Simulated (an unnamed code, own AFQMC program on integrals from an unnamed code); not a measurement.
**N2H+ (triplet): AFQMC on the coupled-cluster ladder, aug-cc-pVDZ**

Aim: compute N2H+ (triplet) with auxiliary-field quantum Monte Carlo on the same integrals as coupled cluster, and set the energies side by side.

Computed with the unnamed code, Gaussian basis, and an in-house AFQMC program on its integrals; all values are calculated. Level: aug-cc-pVDZ, frozen cores.

To be run: PBE (unrestricted); r2SCAN (unrestricted); PBE0 (unrestricted); B3LYP (unrestricted); CCSD(T) on UHF; wB97M-V (unrestricted); B2PLYP (unrestricted); CCSDT(Q) on UHF; CCSD(T) on UHF; CCSD(T) on UHF; Phaseless AFQMC, CISD trial on UHF.

**1. What is computed**

The geometry is a PBE0/def2-TZVP stationary point (not a proven minimum) of the parent state, kept for this charge and spin.

3 atoms, charge 1, spin multiplicity 3.

Atoms are counted from 1 here; the program's logs count them from 0.

Bond lengths: N1–N2 1.165 Å, N1–H3 1.057 Å. Angles: N2–N1–H3 117.5°.

**2. PBE (unrestricted)**

in.yaml reads:

```yaml
crystal:
  periodic: [false, false, false]
  atoms:
    - {symbol: N, position_ang: [0.000000, -0.129220, 0.530635]}
    - {symbol: N, position_ang: [0.000000, 0.078417, -0.615382]}
    - {symbol: H, position_ang: [0.000000, 0.705987, 1.177680]}
basis:
  gaussian: {orbitals: aug-cc-pVDZ}
total_charge: 1
magnetization: {spin_polarized: true, initial_magnetization: 2}
hamiltonian: {xc: {name: PBE}}
output: {orbitals: {seedname: orbitals}}
```

Run with:

```bash
$ dft run in.yaml --threads 1 --pin off --events-out ev --progress --plain --max-ram 8192MiB --backend cpu
```

The log of the run:

```text
Functional definition: PBE
  name "PBE"
  cite "Perdew, Burke & Ernzerhof, Phys. Rev. Lett. 77, 3865 (1996) doi:10.1103/PhysRevLett.77.3865"
  parent pbe
  parameter kappa = 0.804
  parameter beta = 0.06672455060314922
  exchange = pbe_x(kappa = kappa, mu = beta*pi^2/3)
  correlation = pbe_c(beta = beta)
522 factors; their error is unknown
mean field evaluation 1: about -2970.5771 eV, gradient 3.9e1 eV
mean field evaluation 2: about -2957.0071 eV, gradient 6.5e1 eV
mean field evaluation 4: about -2977.1668 eV, gradient 2.0e0 eV
mean field evaluation 8: about -2977.1996 eV, gradient 2.9e-2 eV
mean field evaluation 16: about -2977.1741 eV, gradient 8.1e-5 eV
mean field evaluation 32: about -2975.9386 eV, gradient 1.2e0 eV
mean field -2977.17406430 eV, -109.4091288619 hartree, gradient 4.5e-5 eV, S^2 2.004577; 4 other end points of the search recorded, 0 dependent functions left out
reference -2977.17409988 eV, -109.4091301694 hartree; 8, 6 occupied and 47, 49 virtual orbitals, 522 factors
Total energy: -2977.17409988 eV, -109.4091301694 hartree
```

It took 1.6 s on 1 thread of AMD EPYC 7R13 (Zen 3), shared host; peak memory 1.6 GiB.

From the report: ⟨S²⟩ of the determinant 2.005 (pure triplet: 2.00).

**3. r2SCAN (unrestricted)**

Changes to in.yaml since step 2:

```diff
@@ -10,3 +10,2 @@
 magnetization: {spin_polarized: true, initial_magnetization: 2}
-hamiltonian: {xc: {name: PBE}}
-output: {orbitals: {seedname: orbitals}}
+hamiltonian: {xc: {name: r2SCAN}}
```

Same command.

The log of the run:

```text
Functional definition: r2SCAN
  name "r2SCAN"
  cite "Furness, Kaplan, Ning, Perdew & Sun, J. Phys. Chem. Lett. 11, 8208 (2020) doi:10.1021/acs.jpclett.0c02405"
  cite "Furness, Kaplan, Ning, Perdew & Sun, J. Phys. Chem. Lett. 11, 9248 (2020) doi:10.1021/acs.jpclett.0c03077"
  parent r2scan
  parameter k0 = 0.174
  parameter k1 = 0.065
  parameter a1 = 4.9479
  exchange = r2scan_x(k0 = k0, k1 = k1, a1 = a1)
  correlation = r2scan_c
522 factors; their error is unknown
mean field evaluation 1: about -2973.7358 eV, gradient 3.5e1 eV
mean field evaluation 2: about -2966.1112 eV, gradient 5.3e1 eV
mean field evaluation 4: about -2978.8827 eV, gradient 1.7e0 eV
mean field evaluation 8: about -2978.9146 eV, gradient 1.1e-1 eV
mean field evaluation 16: about -2978.8933 eV, gradient 2.0e-3 eV
mean field evaluation 32: about -2978.8606 eV, gradient 1.7e0 eV
mean field -2978.89333994 eV, -109.4723110765 hartree, gradient 1.9e-5 eV, S^2 2.007920; 3 other end points of the search recorded, 0 dependent functions left out
reference -2978.89335054 eV, -109.4723114658 hartree; 8, 6 occupied and 47, 49 virtual orbitals, 522 factors
Total energy: -2978.89335054 eV, -109.4723114658 hartree
```

It took 1.9 s on 1 thread of AMD EPYC 7R13 (Zen 3), shared host; peak memory 1.6 GiB.

From the report: ⟨S²⟩ of the determinant 2.008 (pure triplet: 2.00).

**4. PBE0 (unrestricted)**

Changes to in.yaml since step 3:

```diff
@@ -10,2 +10,3 @@
 magnetization: {spin_polarized: true, initial_magnetization: 2}
-hamiltonian: {xc: {name: r2SCAN}}
+hamiltonian: {xc: {name: PBE0}}
+output: {orbitals: {seedname: orbitals}}
```

The command is unchanged.

The log of the run:

```text
Functional definition: PBE0
  name "PBE0"
  cite "Adamo & Barone, J. Chem. Phys. 110, 6158 (1999) doi:10.1063/1.478522"
  cite "Perdew, Burke & Ernzerhof, Phys. Rev. Lett. 77, 3865 (1996) doi:10.1103/PhysRevLett.77.3865"
  parent pbe
  parameter a = 0.25
  parameter kappa = 0.804
  parameter beta = 0.06672455060314922
  exchange = (1 - a)*pbe_x(kappa = kappa, mu = beta*pi^2/3) + a*exact_x
  correlation = pbe_c(beta = beta)
522 factors; their error is unknown
mean field evaluation 1: about -2972.9311 eV, gradient 3.1e1 eV
mean field evaluation 2: about -2970.3875 eV, gradient 4.0e1 eV
mean field evaluation 4: about -2976.9871 eV, gradient 1.5e0 eV
mean field evaluation 8: about -2977.0310 eV, gradient 1.2e-1 eV
mean field evaluation 16: about -2977.0252 eV, gradient 1.8e-3 eV
mean field -2977.02523944 eV, -109.4036596493 hartree, gradient 2.2e-5 eV, S^2 2.005646; 3 other end points of the search recorded, 0 dependent functions left out
reference -2977.02526333 eV, -109.4036605270 hartree; 8, 6 occupied and 47, 49 virtual orbitals, 522 factors
Total energy: -2977.02526333 eV, -109.4036605270 hartree
```

Run time: 1.1 s. Hardware: 1 thread of AMD EPYC 7R13 (Zen 3), shared host; peak memory 1.6 GiB.

From the report: ⟨S²⟩ of the determinant 2.006 (pure triplet: 2.00).

**5. B3LYP (unrestricted)**

Changes to in.yaml since step 4:

```diff
@@ -10,3 +10,2 @@
 magnetization: {spin_polarized: true, initial_magnetization: 2}
-hamiltonian: {xc: {name: PBE0}}
-output: {orbitals: {seedname: orbitals}}
+hamiltonian: {xc: {name: B3LYP}}
```

The command is unchanged.

The log of the run:

```text
Functional definition: B3LYP
  name "B3LYP"
  cite "Stephens, Devlin, Chabalowski & Frisch, J. Phys. Chem. 98, 11623 (1994) doi:10.1021/j100096a001"
  cite "Becke, Phys. Rev. A 38, 3098 (1988) doi:10.1103/PhysRevA.38.3098"
  cite "Lee, Yang & Parr, Phys. Rev. B 37, 785 (1988) doi:10.1103/PhysRevB.37.785"
  cite "Vosko, Wilk & Nusair, Can. J. Phys. 58, 1200 (1980) doi:10.1139/p80-159"
  parameter a0 = 0.2
  parameter ax = 0.72
  parameter ac = 0.81
  exchange = (1 - a0 - ax)*slater_x + ax*b88_x + a0*exact_x
  correlation = (1 - ac)*vwn_rpa_c + ac*lyp_c
522 factors; their error is unknown
mean field evaluation 1: about -2975.5087 eV, gradient 3.4e1 eV
mean field evaluation 2: about -2971.1634 eV, gradient 4.6e1 eV
mean field evaluation 4: about -2980.2884 eV, gradient 1.7e0 eV
mean field evaluation 8: about -2980.3266 eV, gradient 9.5e-2 eV
mean field evaluation 16: about -2980.3174 eV, gradient 1.4e-4 eV
mean field -2980.31737094 eV, -109.5246432505 hartree, gradient 3.7e-5 eV, S^2 2.005112; 3 other end points of the search recorded, 0 dependent functions left out
reference -2980.31753623 eV, -109.5246493246 hartree; 8, 6 occupied and 47, 49 virtual orbitals, 522 factors
Total energy: -2980.31753623 eV, -109.5246493246 hartree
```

It took 1.4 s on 1 thread of AMD EPYC 7R13 (Zen 3), shared host; peak memory 1.6 GiB.

From the report: ⟨S²⟩ of the determinant 2.005 (pure triplet: 2.00).

**6. CCSD(T) on UHF**

Changes to in.yaml since step 5:

```diff
@@ -10,2 +10,2 @@
 magnetization: {spin_polarized: true, initial_magnetization: 2}
-hamiltonian: {xc: {name: B3LYP}}
+correlation: {method: ccsd_t, electrons: outside_noble_gas, hamiltonian_folder: ham}
```

Run with:

```bash
$ dft run in.yaml --threads 1 --pin off --events-out ev --progress --plain --max-ram 24576MiB --backend cuda --devices 0, --max-vram 18GiB
```

The log of the run:

```text
Functional definition: HF
  name "HF"
  cite "Fock, Z. Phys. 61, 126 (1930) doi:10.1007/BF01340294"
  parent pbe
  exchange = exact_x
  correlation = 0
545 factors; integrals over basis functions are off by at most 1.1e-3 eV
mean field evaluation 1: about -2963.1889 eV, gradient 1.7e1 eV
mean field evaluation 2: about -2963.1938 eV, gradient 1.7e1 eV
mean field evaluation 4: about -2964.7486 eV, gradient 3.5e0 eV
mean field evaluation 8: about -2965.0930 eV, gradient 1.1e0 eV
mean field evaluation 16: about -2965.3571 eV, gradient 5.7e-1 eV
mean field evaluation 32: about -2965.3019 eV, gradient 5.2e-1 eV
mean field evaluation 64: about -2963.6876 eV, gradient 1.0e1 eV
mean field evaluation 96: about -2965.3596 eV, gradient 1.4e-1 eV
mean field evaluation 128: about -2965.3364 eV, gradient 4.6e-1 eV
mean field evaluation 160: about -2965.3557 eV, gradient 2.7e-1 eV
mean field evaluation 192: about -2963.4661 eV, gradient 3.5e0 eV
mean field evaluation 224: about -2963.6858 eV, gradient 6.3e0 eV
mean field evaluation 256: about -2962.5826 eV, gradient 1.2e-1 eV
mean field evaluation 288: about -2964.6304 eV, gradient 4.0e-3 eV
mean field evaluation 320: about -2962.6603 eV, gradient 3.9e0 eV
mean field evaluation 352: about -2965.1199 eV, gradient 5.0e0 eV
mean field evaluation 384: about -2963.4400 eV, gradient 1.1e-1 eV
mean field evaluation 416: about -2955.3161 eV, gradient 9.8e0 eV
mean field evaluation 448: about -2962.7918 eV, gradient 1.4e-1 eV
mean field evaluation 480: about -2964.6302 eV, gradient 8.6e-2 eV
mean field evaluation 512: about -2953.9861 eV, gradient 1.1e1 eV
mean field evaluation 544: about -2962.5729 eV, gradient 4.2e-1 eV
mean field evaluation 576: about -2961.9228 eV, gradient 9.3e0 eV
mean field evaluation 608: about -2962.5824 eV, gradient 4.2e-4 eV
mean field -2965.36049557 eV, -108.9749882188 hartree, gradient 1.2e-6 eV, S^2 2.026418; 17 other end points of the search recorded, 0 dependent functions left out
determinant -2965.36049557 eV, -108.9749882188 hartree, with singles and doubles -2973.04201482 eV, -109.2572788442 hartree
determinant -2964.96353653 eV, -108.9604002430 hartree, with singles and doubles -2972.95071332 eV, -109.2539235762 hartree
determinant -2964.63039787 eV, -108.9481576230 hartree, with singles and doubles -2971.93662702 eV, -109.2166565918 hartree
determinant -2964.03727504 eV, -108.9263607611 hartree, with singles and doubles -2971.37244402 eV, -109.1959232492 hartree
determinant -2963.44020584 eV, -108.9044188729 hartree, with singles and doubles -2971.52678671 eV, -109.2015952382 hartree
determinant -2963.36946591 eV, -108.9018192282 hartree, with singles and doubles -2970.82372265 eV, -109.1757581107 hartree
determinant -2962.79207566 eV, -108.8806005278 hartree, with singles and doubles -2970.67193929 eV, -109.1701801753 hartree
determinant -2962.58243314 eV, -108.8728963075 hartree, with singles and doubles -2970.86442331 eV, -109.1772538325 hartree
determinant -2965.36049557 eV, -108.9749882188 hartree, with singles and doubles -2973.13243965 eV, -109.2606018954 hartree
determinant -2964.96353653 eV, -108.9604002430 hartree, with singles and doubles -2973.05672034 eV, -109.2578192622 hartree
2 core orbitals not correlated: weight in the atoms' cores, before any rotation towards them, 1.000 or more for the frozen orbitals, at most 0.000 for the correlated occupied ones
reference -2965.36049557 eV, -108.9749882188 hartree; 6, 4 occupied and 47, 49 virtual orbitals, 545 factors
second order -6.68007711 eV of doubles, -0.00000000 eV of singles
cycle   1  -7.77194236 eV  change    1.7e-6 eV  update   3.3e-6
perturbative correction -0.31825970 eV, -0.0116958282 hartree
Total energy: -2973.45069763 eV, -109.2722976608 hartree
```

It took 11 s on 1 × NVIDIA H100 80GB HBM3 with 1 thread of AMD EPYC 7R13 (Zen 3), shared host; peak host memory 1.6 GiB.

From the report: ⟨S²⟩ of the determinant 2.026 (pure triplet: 2.00); correlation -8.0902 eV; T1 0.092; largest double amplitude 0.13.

This run also writes the integrals to the folder ham.

**7. wB97M-V (unrestricted)**

Changes to in.yaml since step 6:

```diff
@@ -10,2 +10,3 @@
 magnetization: {spin_polarized: true, initial_magnetization: 2}
-correlation: {method: ccsd_t, electrons: outside_noble_gas, hamiltonian_folder: ham}
+hamiltonian: {xc: {name: wB97M-V}}
+output: {orbitals: {seedname: orbitals}}
```

Run with:

```bash
$ dft run in.yaml --threads 1 --pin off --events-out ev --progress --plain --max-ram 8192MiB --backend cpu
```

The log of the run:

```text
Functional definition: wB97M-V
  name "wB97M-V"
  cite "Mardirossian & Head-Gordon, J. Chem. Phys. 144, 214110 (2016) doi:10.1063/1.4952647"
  cite "Becke, J. Chem. Phys. 107, 8554 (1997) doi:10.1063/1.475007"
  cite "Vydrov & Van Voorhis, J. Chem. Phys. 133, 244103 (2010) doi:10.1063/1.3521275"
  # Of w^i u^j: cxij and so on, Table III.
  parameter omega = 0.3/bohr
  parameter cx = 0.15
  parameter cx01 = 1.007
  parameter cx10 = 0.259
  parameter css00 = 0.443
  parameter css04 = -1.437
  parameter css10 = -4.535
  parameter css20 = -3.390
  parameter css43 = 4.278
  parameter cos00 = 1.000
  parameter cos10 = 1.358
  parameter cos20 = 2.924
  parameter cos21 = -8.812
  parameter cos60 = -1.390
  parameter cos61 = 9.142
  parameter b = 6.0
  parameter c = 0.01
  gx(w, u) = 1 - cx + cx01*u + cx10*w
  gss(w, u) = css00 + css04*u^4 + css10*w + css20*w^2 + css43*w^4*u^3
  gos(w, u) = cos00 + cos10*w + (cos20 + cos21*u)*w^2 + (cos60 + cos61*u)*w^6
  exchange = spin_sum(e_x_unif_sr(omega)*gx(b97_w, b97_u_x)) + cx*exact_x_sr(omega) + exact_x_lr(omega)
  correlation = spin_sum(e_c_pw_mod_same_spin*gss(b97_w, b97_u_same))
      + integral(e_c_pw_mod_opposite_spin*gos(b97_w_opposite, b97_u_opposite)) + vv10(b, c)
522 factors; their error is unknown
204 factors; integrals over basis functions are off by at most 6.5e-6 eV
mean field evaluation 1: about -2976.9526 eV, gradient 2.3e1 eV
mean field evaluation 2: about -2977.7956 eV, gradient 2.0e1 eV
mean field evaluation 4: about -2979.2734 eV, gradient 1.2e0 eV
mean field evaluation 8: about -2979.3494 eV, gradient 1.7e-1 eV
mean field evaluation 16: about -2979.3396 eV, gradient 9.9e-4 eV
mean field evaluation 32: about -2979.2733 eV, gradient 3.5e0 eV
mean field -2979.33961167 eV, -109.4887112599 hartree, gradient 2.6e-5 eV, S^2 2.004488; 3 other end points of the search recorded, 0 dependent functions left out
reference -2979.33965272 eV, -109.4887127685 hartree; 8, 6 occupied and 47, 49 virtual orbitals, 522 factors
Total energy: -2979.33965272 eV, -109.4887127685 hartree
```

Run time: 5.5 s. Hardware: 1 thread of AMD EPYC 7R13 (Zen 3), shared host; peak memory 1.6 GiB.

From the report: ⟨S²⟩ of the determinant 2.004 (pure triplet: 2.00).

**8. B2PLYP (unrestricted)**

Changes to in.yaml since step 7:

```diff
@@ -10,3 +10,3 @@
 magnetization: {spin_polarized: true, initial_magnetization: 2}
-hamiltonian: {xc: {name: wB97M-V}}
-output: {orbitals: {seedname: orbitals}}
+hamiltonian: {xc: {name: B2PLYP}}
+correlation: {electrons: outside_noble_gas}
```

The command is unchanged.

The log of the run:

```text
Functional definition: B2PLYP
  name "B2PLYP"
  cite "Grimme, J. Chem. Phys. 124, 034108 (2006) doi:10.1063/1.2148954"
  cite "Becke, Phys. Rev. A 38, 3098 (1988) doi:10.1103/PhysRevA.38.3098"
  cite "Lee, Yang & Parr, Phys. Rev. B 37, 785 (1988) doi:10.1103/PhysRevB.37.785"
  parameter a = 0.53
  parameter c = 0.27
  exchange = (1 - a)*b88_x + a*exact_x
  correlation = (1 - c)*lyp_c + c*(mp2_os + mp2_ss)
545 factors; integrals over basis functions are off by at most 1.1e-3 eV
mean field evaluation 1: about -2972.4746 eV, gradient 2.4e1 eV
mean field evaluation 2: about -2972.4756 eV, gradient 2.4e1 eV
mean field evaluation 4: about -2974.8287 eV, gradient 8.0e0 eV
mean field evaluation 8: about -2975.2380 eV, gradient 4.7e-1 eV
mean field evaluation 16: about -2975.2676 eV, gradient 1.7e-2 eV
mean field evaluation 32: about -2974.9193 eV, gradient 4.2e0 eV
mean field -2975.26764344 eV, -109.3390691875 hartree, gradient 3.8e-6 eV, S^2 2.004827; 4 other end points of the search recorded, 0 dependent functions left out
2 core orbitals not correlated: weight in the atoms' cores, before any rotation towards them, 1.000 or more for the frozen orbitals, at most 0.000 for the correlated occupied ones
reference -2975.26774212 eV, -109.3390728139 hartree; 6, 4 occupied and 47, 49 virtual orbitals, 545 factors
second order -8.98210331 eV of doubles, -0.00000000 eV of singles
Total energy: -2977.69291001 eV, -109.4281960902 hartree
```

It took 1.9 s on 1 thread of AMD EPYC 7R13 (Zen 3), shared host; peak memory 1.6 GiB.

From the report: ⟨S²⟩ of the determinant 2.005 (pure triplet: 2.00).

**9. CCSDT(Q) on UHF**

Changes to in.yaml since step 8:

```diff
@@ -10,3 +10,2 @@
 magnetization: {spin_polarized: true, initial_magnetization: 2}
-hamiltonian: {xc: {name: B2PLYP}}
-correlation: {electrons: outside_noble_gas}
+correlation: {method: ccsdt_q, electrons: outside_noble_gas}
```

Run with:

```bash
$ dft run in.yaml --threads 1 --pin off --events-out ev --progress --plain --max-ram 24576MiB --backend cuda --devices 0, --max-vram 18GiB
```

The log of the run:

```text
Functional definition: HF
  name "HF"
  cite "Fock, Z. Phys. 61, 126 (1930) doi:10.1007/BF01340294"
  parent pbe
  exchange = exact_x
  correlation = 0
927 factors; integrals over basis functions are off by at most 2.1e-7 eV
mean field evaluation 1: about -2963.1889 eV, gradient 1.7e1 eV
mean field evaluation 2: about -2963.1938 eV, gradient 1.7e1 eV
mean field evaluation 4: about -2964.7486 eV, gradient 3.5e0 eV
mean field evaluation 8: about -2965.0930 eV, gradient 1.1e0 eV
mean field evaluation 16: about -2965.3571 eV, gradient 5.7e-1 eV
mean field evaluation 32: about -2965.3019 eV, gradient 5.2e-1 eV
mean field evaluation 64: about -2963.6876 eV, gradient 1.0e1 eV
mean field evaluation 96: about -2965.3596 eV, gradient 1.4e-1 eV
mean field evaluation 128: about -2965.3364 eV, gradient 4.6e-1 eV
mean field evaluation 160: about -2965.3556 eV, gradient 2.8e-1 eV
mean field evaluation 192: about -2963.4661 eV, gradient 3.5e0 eV
mean field evaluation 224: about -2963.6858 eV, gradient 6.3e0 eV
mean field evaluation 256: about -2962.5826 eV, gradient 1.2e-1 eV
mean field evaluation 288: about -2964.6304 eV, gradient 4.0e-3 eV
mean field evaluation 320: about -2962.6603 eV, gradient 3.9e0 eV
mean field evaluation 352: about -2965.1199 eV, gradient 5.0e0 eV
mean field evaluation 384: about -2963.4400 eV, gradient 1.1e-1 eV
mean field evaluation 416: about -2955.3161 eV, gradient 9.8e0 eV
mean field evaluation 448: about -2962.7918 eV, gradient 1.4e-1 eV
mean field evaluation 480: about -2964.6302 eV, gradient 8.6e-2 eV
mean field evaluation 512: about -2953.9861 eV, gradient 1.1e1 eV
mean field evaluation 544: about -2962.5729 eV, gradient 4.2e-1 eV
mean field evaluation 576: about -2961.9226 eV, gradient 9.3e0 eV
mean field evaluation 608: about -2962.5825 eV, gradient 4.2e-4 eV
mean field -2965.36051028 eV, -108.9749887592 hartree, gradient 1.2e-6 eV, S^2 2.026419; 17 other end points of the search recorded, 0 dependent functions left out
determinant -2965.36051028 eV, -108.9749887592 hartree, with singles and doubles -2973.04203330 eV, -109.2572795234 hartree
determinant -2964.96355231 eV, -108.9604008229 hartree, with singles and doubles -2972.95070368 eV, -109.2539232219 hartree
determinant -2964.63041569 eV, -108.9481582780 hartree, with singles and doubles -2971.93664885 eV, -109.2166573942 hartree
determinant -2964.03729047 eV, -108.9263613281 hartree, with singles and doubles -2971.37246278 eV, -109.1959239385 hartree
determinant -2963.44022275 eV, -108.9044194942 hartree, with singles and doubles -2971.52680596 eV, -109.2015959457 hartree
determinant -2963.36948268 eV, -108.9018198446 hartree, with singles and doubles -2970.82374209 eV, -109.1757588252 hartree
determinant -2962.79209322 eV, -108.8806011734 hartree, with singles and doubles -2970.67195965 eV, -109.1701809235 hartree
determinant -2962.58245139 eV, -108.8728969782 hartree, with singles and doubles -2970.86444317 eV, -109.1772545623 hartree
determinant -2965.36051028 eV, -108.9749887592 hartree, with singles and doubles -2973.13245471 eV, -109.2606024489 hartree
determinant -2964.96355231 eV, -108.9604008229 hartree, with singles and doubles -2973.05672622 eV, -109.2578194785 hartree
2 core orbitals not correlated: weight in the atoms' cores, before any rotation towards them, 1.000 or more for the frozen orbitals, at most 0.000 for the correlated occupied ones
reference -2965.36051028 eV, -108.9749887592 hartree; 6, 4 occupied and 47, 49 virtual orbitals, 927 factors
second order -6.68008557 eV of doubles, -0.00000000 eV of singles
cycle   1  -7.12055441 eV  change   -4.4e-1 eV  update   8.9e-2
cycle   2  -7.59374316 eV  change   -4.7e-1 eV  update   4.6e-2
cycle   3  -7.88064369 eV  change   -2.9e-1 eV  update   4.0e-2
cycle   4  -7.89746164 eV  change   -1.7e-2 eV  update   3.0e-2
cycle   5  -7.96713416 eV  change   -7.0e-2 eV  update   2.6e-2
cycle   6  -8.11512970 eV  change   -1.5e-1 eV  update   2.0e-2
cycle   7  -8.14959577 eV  change   -3.4e-2 eV  update   1.2e-2
cycle   8  -8.16137231 eV  change   -1.2e-2 eV  update   5.6e-3
cycle   9  -8.17446599 eV  change   -1.3e-2 eV  update   2.2e-3
cycle  10  -8.16956314 eV  change    4.9e-3 eV  update   1.2e-3
cycle  11  -8.17373939 eV  change   -4.2e-3 eV  update   6.6e-4
cycle  12  -8.17276097 eV  change    9.8e-4 eV  update   3.3e-4
cycle  13  -8.17279436 eV  change   -3.3e-5 eV  update   1.8e-4
cycle  14  -8.17300888 eV  change   -2.1e-4 eV  update   1.1e-4
cycle  15  -8.17285002 eV  change    1.6e-4 eV  update   6.8e-5
cycle  16  -8.17292099 eV  change   -7.1e-5 eV  update   4.0e-5
cycle  17  -8.17288561 eV  change    3.5e-5 eV  update   2.5e-5
cycle  18  -8.17287901 eV  change    6.6e-6 eV  update   1.8e-5
cycle  19  -8.17284947 eV  change    3.0e-5 eV  update   1.5e-5
cycle  20  -8.17282374 eV  change    2.6e-5 eV  update   1.2e-5
cycle  21  -8.17282935 eV  change   -5.6e-6 eV  update   9.2e-6
cycle  22  -8.17282986 eV  change   -5.1e-7 eV  update   5.0e-6
cycle  23  -8.17283217 eV  change   -2.3e-6 eV  update   2.9e-6
cycle  24  -8.17282896 eV  change    3.2e-6 eV  update   1.8e-6
cycle  25  -8.17282655 eV  change    2.4e-6 eV  update   9.0e-7
cycle  26  -8.17282551 eV  change    1.0e-6 eV  update   4.7e-7
cycle  27  -8.17282545 eV  change    6.7e-8 eV  update   2.2e-7
perturbative correction -0.04483313 eV, -0.0016475872 hartree
Total energy: -2973.57816886 eV, -109.2769821418 hartree
```

Run time: 31 s. Hardware: 1 × NVIDIA H100 80GB HBM3 with 1 thread of AMD EPYC 7R13 (Zen 3), shared host; peak host memory 1.6 GiB.

From the report: ⟨S²⟩ of the determinant 2.026 (pure triplet: 2.00); correlation -8.2177 eV; T1 0.094; largest double amplitude 0.22.

(Continued in part 2 of 2.)
